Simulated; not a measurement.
# AlH₂− (singlet): one geometry, many settings at distance Al1–H2 = 1.861 Å

What do other methods and options give for AlH₂− (singlet) at this geometry, and how long do they take?

Program: an electronic-structure code, Gaussian basis. Level of theory: the settings change from run to run. These are calculated values, not measurements.

17 further runs of the same task are left out: 13 that didn't finish, 4 set aside as unsound or not needed.

**1. The geometry**

The geometry derives from a PBE0/def2-TZVPD stationary point (not a proven minimum). One bond is set to the value named and the two fragments are kept rigid.

3 atoms, charge -1, spin multiplicity 1.

Atoms are counted from 1 here; the program's logs count them from 0.

Bond lengths: Al1–H2 1.861 Å, Al1–H3 1.697 Å. Angles: H2–Al1–H3 93.2°.

**2. HF/6-31++G****

Contents of in.yaml:

```yaml
crystal:
  periodic: [false, false, false]
  atoms:
    - {symbol: Al, position_ang: [0.000000, -0.084970, 0.004147]}
    - {symbol: H, position_ang: [0.000000, 1.193679, -1.348029]}
    - {symbol: H, position_ang: [0.000000, 1.080871, 1.237027]}
basis:
  gaussian: {orbitals: "6-31++G**"}
total_charge: -1
magnetization: {spin_polarized: false}
hamiltonian: {xc: hf}
output: {orbitals: {seedname: orbitals}}
```

Run with:

```bash
$ dft run in.yaml --threads 1 --pin off --events-out ev --progress --plain --max-ram 2393MiB
```

The program printed:

```text
Functional definition: HF
  name "HF"
  cite "Fock, Z. Phys. 61, 126 (1930) doi:10.1007/BF01340294"
  parent pbe
  exchange = exact_x
  correlation = 0
294 factors; integrals over basis functions are off by at most 1.0e-3 eV
mean field evaluation 1: about -6612.1159 eV, gradient 7.6e0 eV
mean field evaluation 2: about -6612.1179 eV, gradient 7.6e0 eV
mean field evaluation 4: about -6612.6258 eV, gradient 7.3e-1 eV
mean field evaluation 8: about -6612.6364 eV, gradient 1.9e-3 eV
mean field -6612.63637993 eV, -243.0099047566 hartree, gradient 8.8e-6 eV, S^2 0.000000; 0 other end points of the search recorded, 0 dependent functions left out
reference -6612.63637993 eV, -243.0099047566 hartree; 8, 8 occupied and 27, 27 virtual orbitals, 294 factors
Total energy: -6612.63637993 eV, -243.0099047566 hartree
```

It took 0.12 s on 1 thread of Arm Neoverse V1, shared host.

**3. CCSD on UHF/6-31G**

Contents of in.yaml:

```yaml
crystal:
  periodic: [false, false, false]
  atoms:
    - {symbol: Al, position_ang: [0.000000, -0.084970, 0.004147]}
    - {symbol: H, position_ang: [0.000000, 1.193679, -1.348029]}
    - {symbol: H, position_ang: [0.000000, 1.080871, 1.237027]}
basis:
  gaussian: {orbitals: 6-31G, fitting: {mean_field: def2-universal-jkfit}}
total_charge: -1
magnetization: {spin_polarized: true, initial_magnetization: 0}
correlation: {method: ccsd, electrons: all}
```

The command is unchanged.

The program printed (excerpt; [...] marks lines left out):

```text
Functional definition: HF
  name "HF"
  cite "Fock, Z. Phys. 61, 126 (1930) doi:10.1007/BF01340294"
  parent pbe
[...]
164 factors; integrals over basis functions are off by at most 1.2e-1 eV
[...]
mean field -6612.02640108 eV, -242.9874884472 hartree, gradient 2.4e-6 eV, S^2 0.276608; 6 other end points of the search recorded, 0 dependent functions left out
determinant -6612.02640108 eV, -242.9874884472 hartree, with singles and doubles -6613.68088172 eV, -243.0482894893 hartree
determinant -6610.87260942 eV, -242.9450873858 hartree, with singles and doubles -6612.71760082 eV, -243.0128895692 hartree
determinant -6611.99403324 eV, -242.9862989509 hartree, with singles and doubles -6613.69171121 eV, -243.0486874658 hartree
determinant -6612.02640108 eV, -242.9874884472 hartree, with singles and doubles -6613.69035474 eV, -243.0486376165 hartree
determinant -6611.99403324 eV, -242.9862989509 hartree, with singles and doubles -6613.69164349 eV, -243.0486849770 hartree
reference -6611.99403324 eV, -242.9862989509 hartree; 8, 8 occupied and 9, 9 virtual orbitals, 164 factors
second order -1.17464179 eV of doubles, -0.00000000 eV of singles
cycle   1  -1.69761300 eV  change   -2.7e-6 eV  update   8.7e-7
Total energy: -6613.69164624 eV, -243.0486850780 hartree
```

Wall time 0.54 s (1 thread of Arm Neoverse V1, shared host).

From the report: ⟨S²⟩ of the determinant 0.000 (pure singlet: 0.00); correlation -1.6976 eV; T1 0.009; largest double amplitude 0.11.

**4. BCCD(T)/6-31G**

Contents of in.yaml:

```yaml
crystal:
  periodic: [false, false, false]
  atoms:
    - {symbol: Al, position_ang: [0.000000, -0.084970, 0.004147]}
    - {symbol: H, position_ang: [0.000000, 1.193679, -1.348029]}
    - {symbol: H, position_ang: [0.000000, 1.080871, 1.237027]}
basis:
  gaussian: {orbitals: 6-31G}
total_charge: -1
magnetization: {spin_polarized: false}
hamiltonian: {xc: {name: PBE}, pseudopotentials: {relativity: scalar}}
correlation: {method: bccd_t, electrons: outside_noble_gas}
accuracy: high
scf: {lower_state_search: off}
```

The command is unchanged.

The program printed (excerpt; [...] marks lines left out):

```text
Functional definition: PBE
  name "PBE"
  cite "Perdew, Burke & Ernzerhof, Phys. Rev. Lett. 77, 3865 (1996) doi:10.1103/PhysRevLett.77.3865"
  parent pbe
[...]
354 factors; integrals over basis functions are off by at most 3.2e-9 eV
[...]
mean field -6634.36798539 eV, -243.8085265268 hartree, gradient 4.0e-8 eV, S^2 0.000000; 0 other end points of the search recorded, 0 dependent functions left out
5 core orbitals not correlated: weight in the atoms' cores, before any rotation towards them, 1.000 or more for the frozen orbitals, at most 0.000 for the correlated occupied ones
reference -6622.54313869 eV, -243.3739714258 hartree; 3, 3 occupied and 9, 9 virtual orbitals, 354 factors
second order -1.18757096 eV of doubles, -0.13433750 eV of singles
cycle   1  -1.61662943 eV  change   -3.0e-1 eV  update   5.8e-2
[...]
cycle  19  -1.79063303 eV  change  -4.5e-10 eV  update  6.2e-10
perturbative correction -0.01814756 eV, -0.0006669106 hartree
Total energy: -6624.35191927 eV, -243.4404428863 hartree
Relativity: scalar
Checks for a lower state left out: stability, starts, cluster_reference, orbital_swaps, neighbouring_geometries, increment
```

Run time: 0.63 s. Hardware: 1 thread of Arm Neoverse V1, shared host.

From the report: correlation -1.8088 eV; largest double amplitude 0.11.

**5. CCSD(T) on RHF/6-31G***

Contents of in.yaml:

```yaml
crystal:
  periodic: [false, false, false]
  atoms:
    - {symbol: Al, position_ang: [0.000000, -0.084970, 0.004147]}
    - {symbol: H, position_ang: [0.000000, 1.193679, -1.348029]}
    - {symbol: H, position_ang: [0.000000, 1.080871, 1.237027]}
basis:
  gaussian: {orbitals: "6-31G*"}
total_charge: -1
magnetization: {spin_polarized: false}
correlation: {method: ccsd_t, electrons: outside_noble_gas}
accuracy: high
scf: {lower_state_search: light}
```

Same command.

The program printed (excerpt; [...] marks lines left out):

```text
Functional definition: HF
  name "HF"
  cite "Fock, Z. Phys. 61, 126 (1930) doi:10.1007/BF01340294"
  parent pbe
[...]
398 factors; integrals over basis functions are off by at most 3.0e-9 eV
[...]
mean field -6612.36347499 eV, -242.9998756848 hartree, gradient 7.1e-8 eV, S^2 0.000000; 0 other end points of the search recorded, 0 dependent functions left out; unrestricted orbitals would lower it
5 core orbitals not correlated: weight in the atoms' cores, before any rotation towards them, 1.000 or more for the frozen orbitals, at most 0.000 for the correlated occupied ones
reference -6612.36347499 eV, -242.9998756848 hartree; 3, 3 occupied and 15, 15 virtual orbitals, 398 factors
second order -1.52511684 eV of doubles, -0.00000000 eV of singles
cycle   1  -1.90985411 eV  change   -3.8e-1 eV  update   6.8e-2
[...]
cycle  22  -2.14330912 eV  change  -4.0e-10 eV  update  2.2e-10
perturbative correction -0.04292629 eV, -0.0015775120 hartree
Total energy: -6614.54971040 eV, -243.0802183543 hartree
```

It took 0.24 s on 1 thread of Arm Neoverse V1, shared host.

From the report: correlation -2.1862 eV; T1 0.019; largest double amplitude 0.11.

**6. MRCISD+Q(relaxed)(2,4)/6-31++G****

Contents of in.yaml:

```yaml
crystal:
  periodic: [false, false, false]
  atoms:
    - {symbol: Al, position_ang: [0.000000, -0.084970, 0.004147]}
    - {symbol: H, position_ang: [0.000000, 1.193679, -1.348029]}
    - {symbol: H, position_ang: [0.000000, 1.080871, 1.237027]}
basis:
  gaussian: {orbitals: "6-31++G**"}
total_charge: -1
correlation: {method: fic_mrcisd_q_relaxed, electrons: outside_noble_gas, active_space: {window: {electrons: 2, orbitals: 4}}}
```

The command is unchanged.

The program printed (excerpt; [...] marks lines left out):

```text
Functional definition: HF
  name "HF"
  cite "Fock, Z. Phys. 61, 126 (1930) doi:10.1007/BF01340294"
  parent pbe
[...]
294 factors; integrals over basis functions are off by at most 1.0e-3 eV
[...]
mean field -6612.63637993 eV, -243.0099047566 hartree, gradient 3.2e-6 eV, S^2 0.000000; 0 other end points of the search recorded, 0 dependent functions left out; unrestricted orbitals would lower it
reference -6612.63637993 eV, -243.0099047566 hartree; 8, 8 occupied and 27, 27 virtual orbitals, 294 factors
state -6613.32137132 eV, -243.0350777259 hartree
contracted CI cycle   1: correlation 0.00000000 eV, 0.0000000000 hartree, residual 1.02e1 eV
contracted CI cycle   2: correlation -1.72335641 eV, -0.0633321798 hartree, residual 1.93e0 eV
contracted CI cycle   3: correlation -1.80601696 eV, -0.0663698991 hartree, residual 6.94e-1 eV
contracted CI cycle   4: correlation -1.81809051 eV, -0.0668135940 hartree, residual 2.89e-1 eV
contracted CI cycle   5: correlation -1.82097536 eV, -0.0669196102 hartree, residual 1.37e-1 eV
contracted CI cycle   6: correlation -1.82156649 eV, -0.0669413339 hartree, residual 5.38e-2 eV
contracted CI cycle   7: correlation -1.82167011 eV, -0.0669451419 hartree, residual 2.17e-2 eV
contracted CI cycle   8: correlation -1.82168362 eV, -0.0669456381 hartree, residual 7.61e-3 eV
contracted CI cycle   9: correlation -1.82168565 eV, -0.0669457129 hartree, residual 3.27e-3 eV
contracted CI cycle  10: correlation -1.82168602 eV, -0.0669457265 hartree, residual 1.52e-3 eV
contracted CI cycle  11: correlation -1.82168610 eV, -0.0669457293 hartree, residual 7.01e-4 eV
state -6613.32137132 eV, -243.0350777259 hartree; corrected -6615.23614265 eV, -243.1054442742 hartree
Total energy: -6615.23614265 eV, -243.1054442742 hartree
```

It took 0.69 s on 1 thread of Arm Neoverse V1, shared host.

From the report: 10 determinants; active occupations 1.90, 0.06, 0.02, 0.02.

**7. CCSD(T)/6-31++G****

Edit in.yaml of step 6 so:

```diff
@@ -9,2 +9,4 @@
 total_charge: -1
-correlation: {method: fic_mrcisd_q_relaxed, electrons: outside_noble_gas, active_space: {window: {electrons: 2, orbitals: 4}}}
+magnetization: {spin_polarized: true, initial_magnetization: 0}
+hamiltonian: {xc: {name: B3LYP}}
+correlation: {method: ccsd_t, electrons: all, diis_vectors: 1}
```

Same command.

The program printed (excerpt; [...] marks lines left out):

```text
Functional definition: B3LYP
  name "B3LYP"
  cite "Stephens, Devlin, Chabalowski & Frisch, J. Phys. Chem. 98, 11623 (1994) doi:10.1021/j100096a001"
  cite "Becke, Phys. Rev. A 38, 3098 (1988) doi:10.1103/PhysRevA.38.3098"
  cite "Lee, Yang & Parr, Phys. Rev. B 37, 785 (1988) doi:10.1103/PhysRevB.37.785"
  cite "Vosko, Wilk & Nusair, Can. J. Phys. 58, 1200 (1980) doi:10.1139/p80-159"
[...]
294 factors; integrals over basis functions are off by at most 1.0e-3 eV
[...]
mean field -6628.84619620 eV, -243.6056045170 hartree, gradient 7.8e-6 eV, S^2 0.000000; 2 other end points of the search recorded, 0 dependent functions left out
reference -6612.44231379 eV, -243.0027729575 hartree; 8, 8 occupied and 27, 27 virtual orbitals, 294 factors
second order -2.31122527 eV of doubles, -0.15476255 eV of singles
cycle   1  -2.79745492 eV  change   -3.3e-1 eV  update   6.1e-2
[...]
cycle  12  -2.97997490 eV  change   -7.2e-6 eV  update   1.7e-5
perturbative correction -0.06497939 eV, -0.0023879487 hartree
Total energy: -6615.48726808 eV, -243.1146729637 hartree
```

It took 1.6 s on 1 thread of Arm Neoverse V1, shared host.

From the report: ⟨S²⟩ of the determinant 0.000 (pure singlet: 0.00); correlation -3.0450 eV; T1 0.010; largest double amplitude 0.07. The orbitals are Kohn-Sham ones, so correlation energy and T1 don't compare with those on Hartree-Fock orbitals.

**8. All runs side by side**

Where basis and cores are those of an earlier FCI/6-31++G** run (-6615.2265 eV), and the state is the same kind, the miss against it is given.

```csv
level,correlated,functions,energy (eV),from FCI (meV),time
HF/6-31++G**,,35,-6612.6364,2590.1,0.12 s
CCSD on UHF/6-31G,all,17,-6613.6916,,0.54 s
"BCCD(T)/6-31G (on PBE orbitals, relativity set)",outside noble gas,17,-6624.3519,,0.63 s
CCSD(T) on RHF/6-31G*,outside noble gas,23,-6614.5497,,0.24 s
"MRCISD+Q(relaxed)(2,4)/6-31++G**",outside noble gas,35,-6615.2361,-9.6,0.69 s
CCSD(T)/6-31++G** (on B3LYP orbitals),all,35,-6615.4873,,1.6 s
```

**9. Results**

| quantity | value |
| --- | --- |
| runs | 6 |
| quickest | HF/6-31++G**, 0.12 s |
| slowest | CCSD(T)/6-31++G** (on B3LYP orbitals), 1.6 s |

**Reading.** Total energies in different bases, with other cores or another treatment of relativity can't be set against each other. CCSD(T)/6-31++G** (on B3LYP orbitals) took 13 times as long as HF/6-31++G**; the jobs differ in more than the method. Hartree-Fock, CASSCF and CASCI lack dynamic correlation by design.
